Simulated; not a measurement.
# The chlorine atom (doublet): density functionals in def2-QZVPP

What do functionals of several rungs give for the chlorine atom (doublet)?

The runs use an electronic-structure code, Gaussian basis; def2-QZVPP, all electrons in the functionals, frozen cores in the correlation of double hybrids and RPA.

To be run: SPW92, PBE, BLYP, revPBE, r2SCAN, B97M-V, PBE0, B3LYP, r2SCANh, r2SCAN0, BHLYP, CAM-B3LYP, wB97X-V, wB97M-V, HSE06, B2PLYP, PBE-QIDH.

**1. The atom**

A free atom, in its lowest state of this spin that the program finds.

1 atom, charge 0, spin multiplicity 2.

No dispersion term is added; B97M-V, wB97X-V, wB97M-V hold VV10 nonlocal correlation. B3LYP takes the VWN-RPA correlation. HSE06 is the plane-wave form.

**2. SPW92 (unrestricted)**

in.yaml

```yaml
crystal:
  periodic: [false, false, false]
  atoms:
    - {symbol: Cl, position_ang: [0.000000, 0.000000, 0.000000]}
basis:
  gaussian: {orbitals: "def2-QZVPP.json"}
magnetization: {spin_polarized: true, initial_magnetization: 1}
hamiltonian: {xc: {name: SPW92}}
```

The run is started by

```sh
> dft run in.yaml --threads 1 --pin off --events-out ev --progress --plain --max-ram 2611MiB
```

What it wrote:

```text
Functional definition: SPW92
  name "SPW92"
  cite "Dirac, Proc. Camb. Phil. Soc. 26, 376 (1930) doi:10.1017/S0305004100016108"
  cite "Slater, Phys. Rev. 81, 385 (1951) doi:10.1103/PhysRev.81.385"
  cite "Perdew & Wang, Phys. Rev. B 45, 13244 (1992) doi:10.1103/PhysRevB.45.13244"
  exchange = slater_x
  correlation = pw_c
330 factors; their error is unknown
mean field evaluation 1: about -12480.7464 eV, gradient 5.3e0 eV
mean field evaluation 2: about -12480.5627 eV, gradient 8.4e0 eV
mean field evaluation 4: about -12480.7596 eV, gradient 4.8e0 eV
mean field evaluation 8: about -12480.7711 eV, gradient 4.6e0 eV
mean field evaluation 16: about -12480.8626 eV, gradient 2.1e-4 eV
mean field evaluation 32: about -12480.8624 eV, gradient 6.0e-5 eV
mean field -12480.86237365 eV, -458.6632323993 hartree, gradient 6.0e-5 eV, S^2 0.751604; 2 other end points of the search recorded, 0 dependent functions left out
reference -12480.86239457 eV, -458.6632331679 hartree; 9, 8 occupied and 61, 62 virtual orbitals, 330 factors
Total energy: -12480.86239457 eV, -458.6632331679 hartree
```

Wall time 0.64 s (1 thread of Intel Xeon, shared host).

From the report: ⟨S²⟩ of the determinant 0.752 (pure doublet: 0.75).

**3. PBE (unrestricted)**

Changes to in.yaml since step 2:

```diff
@@ -7,2 +7,3 @@
 magnetization: {spin_polarized: true, initial_magnetization: 1}
-hamiltonian: {xc: {name: SPW92}}
+hamiltonian: {xc: {name: PBE}}
+output: {orbitals: {seedname: orbitals}}
```

Same command.

What it wrote:

```text
Functional definition: PBE
  name "PBE"
  cite "Perdew, Burke & Ernzerhof, Phys. Rev. Lett. 77, 3865 (1996) doi:10.1103/PhysRevLett.77.3865"
  parent pbe
  parameter kappa = 0.804
  parameter beta = 0.06672455060314922
  exchange = pbe_x(kappa = kappa, mu = beta*pi^2/3)
  correlation = pbe_c(beta = beta)
330 factors; their error is unknown
mean field evaluation 1: about -12516.3747 eV, gradient 5.3e0 eV
mean field evaluation 2: about -12516.4776 eV, gradient 3.0e0 eV
mean field evaluation 4: about -12516.5134 eV, gradient 8.4e-2 eV
mean field evaluation 8: about -12516.5108 eV, gradient 2.2e-3 eV
mean field evaluation 16: about -12516.5108 eV, gradient 1.9e-2 eV
mean field -12516.51075568 eV, -459.9732862756 hartree, gradient 3.4e-6 eV, S^2 0.753224; 1 other end points of the search recorded, 0 dependent functions left out
reference -12516.51077827 eV, -459.9732871058 hartree; 9, 8 occupied and 61, 62 virtual orbitals, 330 factors
Total energy: -12516.51077827 eV, -459.9732871058 hartree
```

Run time: 0.91 s. Hardware: 1 thread of Intel Xeon, shared host.

From the report: ⟨S²⟩ of the determinant 0.753 (pure doublet: 0.75).

**4. BLYP (unrestricted)**

Changes to in.yaml since step 3:

```diff
@@ -7,3 +7,2 @@
 magnetization: {spin_polarized: true, initial_magnetization: 1}
-hamiltonian: {xc: {name: PBE}}
-output: {orbitals: {seedname: orbitals}}
+hamiltonian: {xc: {name: BLYP}}
```

Same command.

What it wrote:

```text
Functional definition: BLYP
  name "BLYP"
  cite "Becke, Phys. Rev. A 38, 3098 (1988) doi:10.1103/PhysRevA.38.3098"
  cite "Lee, Yang & Parr, Phys. Rev. B 37, 785 (1988) doi:10.1103/PhysRevB.37.785"
  parameter beta = 0.0042
  parameter a = 0.04918
  parameter b = 0.132
  parameter c = 0.2533
  parameter d = 0.349
  exchange = b88_x(beta = beta)
  correlation = lyp_c(a = a, b = b, c = c, d = d)
330 factors; their error is unknown
mean field evaluation 1: about -12521.6392 eV, gradient 5.4e0 eV
mean field evaluation 2: about -12521.7258 eV, gradient 3.6e0 eV
mean field evaluation 4: about -12521.7737 eV, gradient 7.8e-2 eV
mean field evaluation 8: about -12521.7707 eV, gradient 2.4e-3 eV
mean field evaluation 16: about -12521.7707 eV, gradient 2.0e-2 eV
mean field -12521.77069131 eV, -460.1665853447 hartree, gradient 5.3e-6 eV, S^2 0.752680; 1 other end points of the search recorded, 0 dependent functions left out
reference -12521.77088312 eV, -460.1665923937 hartree; 9, 8 occupied and 61, 62 virtual orbitals, 330 factors
Total energy: -12521.77088312 eV, -460.1665923937 hartree
```

Run time: 0.88 s. Hardware: 1 thread of Intel Xeon, shared host.

From the report: ⟨S²⟩ of the determinant 0.753 (pure doublet: 0.75).

**5. revPBE (unrestricted)**

Changes to in.yaml since step 4:

```diff
@@ -7,2 +7,2 @@
 magnetization: {spin_polarized: true, initial_magnetization: 1}
-hamiltonian: {xc: {name: BLYP}}
+hamiltonian: {xc: {name: revPBE}}
```

The command is unchanged.

What it wrote:

```text
Functional definition: revPBE
  name "revPBE"
  cite "Zhang & Yang, Phys. Rev. Lett. 80, 890 (1998) doi:10.1103/PhysRevLett.80.890"
  cite "Perdew, Burke & Ernzerhof, Phys. Rev. Lett. 77, 3865 (1996) doi:10.1103/PhysRevLett.77.3865"
  parameter kappa = 1.245
  parameter beta = 0.06672455060314922
  exchange = pbe_x(kappa = kappa, mu = beta*pi^2/3)
  correlation = pbe_c(beta = beta)
330 factors; their error is unknown
mean field evaluation 1: about -12519.2923 eV, gradient 5.3e0 eV
mean field evaluation 2: about -12519.3985 eV, gradient 2.9e0 eV
mean field evaluation 4: about -12519.4313 eV, gradient 8.6e-2 eV
mean field evaluation 8: about -12519.4286 eV, gradient 2.1e-3 eV
mean field evaluation 16: about -12519.4286 eV, gradient 1.9e-2 eV
mean field -12519.42861068 eV, -460.0805154691 hartree, gradient 4.0e-6 eV, S^2 0.753579; 1 other end points of the search recorded, 0 dependent functions left out
reference -12519.42863889 eV, -460.0805165056 hartree; 9, 8 occupied and 61, 62 virtual orbitals, 330 factors
Total energy: -12519.42863889 eV, -460.0805165056 hartree
```

It took 0.86 s on 1 thread of Intel Xeon, shared host.

From the report: ⟨S²⟩ of the determinant 0.754 (pure doublet: 0.75).

**6. r2SCAN (unrestricted)**

Changes to in.yaml since step 5:

```diff
@@ -7,2 +7,2 @@
 magnetization: {spin_polarized: true, initial_magnetization: 1}
-hamiltonian: {xc: {name: revPBE}}
+hamiltonian: {xc: {name: r2SCAN}}
```

Launched as before.

What it wrote:

```text
Functional definition: r2SCAN
  name "r2SCAN"
  cite "Furness, Kaplan, Ning, Perdew & Sun, J. Phys. Chem. Lett. 11, 8208 (2020) doi:10.1021/acs.jpclett.0c02405"
  cite "Furness, Kaplan, Ning, Perdew & Sun, J. Phys. Chem. Lett. 11, 9248 (2020) doi:10.1021/acs.jpclett.0c03077"
  parent r2scan
  parameter k0 = 0.174
  parameter k1 = 0.065
  parameter a1 = 4.9479
  exchange = r2scan_x(k0 = k0, k1 = k1, a1 = a1)
  correlation = r2scan_c
330 factors; their error is unknown
mean field evaluation 1: about -12520.6415 eV, gradient 5.5e0 eV
mean field evaluation 2: about -12520.7780 eV, gradient 2.2e0 eV
mean field evaluation 4: about -12520.7956 eV, gradient 8.8e-2 eV
mean field evaluation 8: about -12520.7942 eV, gradient 7.0e-4 eV
mean field evaluation 16: about -12520.7945 eV, gradient 8.1e-4 eV
mean field -12520.79424408 eV, -460.1307015707 hartree, gradient 9.2e-6 eV, S^2 0.756238; 1 other end points of the search recorded, 0 dependent functions left out
reference -12520.79425222 eV, -460.1307018697 hartree; 9, 8 occupied and 61, 62 virtual orbitals, 330 factors
Total energy: -12520.79425222 eV, -460.1307018697 hartree
```

Run time: 1.8 s. Hardware: 1 thread of Intel Xeon, shared host.

From the report: ⟨S²⟩ of the determinant 0.756 (pure doublet: 0.75).

**7. B97M-V (unrestricted)**

Changes to in.yaml since step 6:

```diff
@@ -7,2 +7,2 @@
 magnetization: {spin_polarized: true, initial_magnetization: 1}
-hamiltonian: {xc: {name: r2SCAN}}
+hamiltonian: {xc: {name: B97M-V}}
```

Same command.

What it wrote, cut to the lines that bear on the results:

```text
Functional definition: B97M-V
  name "B97M-V"
  cite "Mardirossian & Head-Gordon, J. Chem. Phys. 142, 074111 (2015) doi:10.1063/1.4907719"
  cite "Becke, J. Chem. Phys. 107, 8554 (1997) doi:10.1063/1.475007"
  cite "Vydrov & Van Voorhis, J. Chem. Phys. 133, 244103 (2010) doi:10.1063/1.3521275"
  # Of w^i u^j: cxij and so on, Table III.
[...]
  gx(w, u) = cx00 + cx01*u + cx02*u^2 + (cx10 + cx11*u)*w
  gss(w, u) = css00 + css02*u^2 + css10*w + (css32*w^3 + css42*w^4)*u^2
  gos(w, u) = cos00 + cos01*u + cos03*u^3 + cos10*w + cos32*w^3*u^2
[...]
      + integral(e_c_pw_mod_opposite_spin*gos(b97_w_opposite, b97_u_opposite)) + vv10(b, c)
330 factors; their error is unknown
[...]
mean field -12518.30480003 eV, -460.0392161895 hartree, gradient 6.2e-6 eV, S^2 0.754483; 1 other end points of the search recorded, 0 dependent functions left out
reference -12518.30483352 eV, -460.0392174200 hartree; 9, 8 occupied and 61, 62 virtual orbitals, 330 factors
Total energy: -12518.30483352 eV, -460.0392174200 hartree
```

Wall time 2.2 s (1 thread of Intel Xeon, shared host).

From the report: ⟨S²⟩ of the determinant 0.754 (pure doublet: 0.75).

**8. PBE0 (unrestricted)**

Changes to in.yaml since step 7:

```diff
@@ -7,2 +7,3 @@
 magnetization: {spin_polarized: true, initial_magnetization: 1}
-hamiltonian: {xc: {name: B97M-V}}
+hamiltonian: {xc: {name: PBE0}}
+output: {orbitals: {seedname: orbitals}}
```

Launched as before.

What it wrote:

```text
Functional definition: PBE0
  name "PBE0"
  cite "Adamo & Barone, J. Chem. Phys. 110, 6158 (1999) doi:10.1063/1.478522"
  cite "Perdew, Burke & Ernzerhof, Phys. Rev. Lett. 77, 3865 (1996) doi:10.1103/PhysRevLett.77.3865"
  parent pbe
  parameter a = 0.25
  parameter kappa = 0.804
  parameter beta = 0.06672455060314922
  exchange = (1 - a)*pbe_x(kappa = kappa, mu = beta*pi^2/3) + a*exact_x
  correlation = pbe_c(beta = beta)
366 factors; their error is unknown
mean field evaluation 1: about -12517.4045 eV, gradient 5.0e0 eV
mean field evaluation 2: about -12517.5159 eV, gradient 1.4e0 eV
mean field evaluation 4: about -12517.5246 eV, gradient 9.2e-2 eV
mean field evaluation 8: about -12517.5390 eV, gradient 2.6e-3 eV
mean field -12517.53896132 eV, -460.0110721358 hartree, gradient 2.8e-6 eV, S^2 0.754386; 0 other end points of the search recorded, 0 dependent functions left out
reference -12517.53897888 eV, -460.0110727812 hartree; 9, 8 occupied and 61, 62 virtual orbitals, 366 factors
Total energy: -12517.53897888 eV, -460.0110727812 hartree
```

It took 0.65 s on 1 thread of Intel Xeon, shared host.

From the report: ⟨S²⟩ of the determinant 0.754 (pure doublet: 0.75).

**9. B3LYP (unrestricted)**

Changes to in.yaml since step 8:

```diff
@@ -7,3 +7,2 @@
 magnetization: {spin_polarized: true, initial_magnetization: 1}
-hamiltonian: {xc: {name: PBE0}}
-output: {orbitals: {seedname: orbitals}}
+hamiltonian: {xc: {name: B3LYP}}
```

Same command.

What it wrote:

```text
Functional definition: B3LYP
  name "B3LYP"
  cite "Stephens, Devlin, Chabalowski & Frisch, J. Phys. Chem. 98, 11623 (1994) doi:10.1021/j100096a001"
  cite "Becke, Phys. Rev. A 38, 3098 (1988) doi:10.1103/PhysRevA.38.3098"
  cite "Lee, Yang & Parr, Phys. Rev. B 37, 785 (1988) doi:10.1103/PhysRevB.37.785"
  cite "Vosko, Wilk & Nusair, Can. J. Phys. 58, 1200 (1980) doi:10.1139/p80-159"
  parameter a0 = 0.2
  parameter ax = 0.72
  parameter ac = 0.81
  exchange = (1 - a0 - ax)*slater_x + ax*b88_x + a0*exact_x
  correlation = (1 - ac)*vwn_rpa_c + ac*lyp_c
353 factors; their error is unknown
mean field evaluation 1: about -12522.0683 eV, gradient 4.9e0 eV
mean field evaluation 2: about -12522.1657 eV, gradient 1.9e0 eV
mean field evaluation 4: about -12522.1790 eV, gradient 7.0e-2 eV
mean field evaluation 8: about -12522.1898 eV, gradient 2.3e-3 eV
mean field -12522.18979255 eV, -460.1819870310 hartree, gradient 1.5e-5 eV, S^2 0.753356; 0 other end points of the search recorded, 0 dependent functions left out
reference -12522.18993814 eV, -460.1819923816 hartree; 9, 8 occupied and 61, 62 virtual orbitals, 353 factors
Total energy: -12522.18993814 eV, -460.1819923816 hartree
```

It took 0.61 s on 1 thread of Intel Xeon, shared host.

From the report: ⟨S²⟩ of the determinant 0.753 (pure doublet: 0.75).

(Part 1 of 2 ends here.)
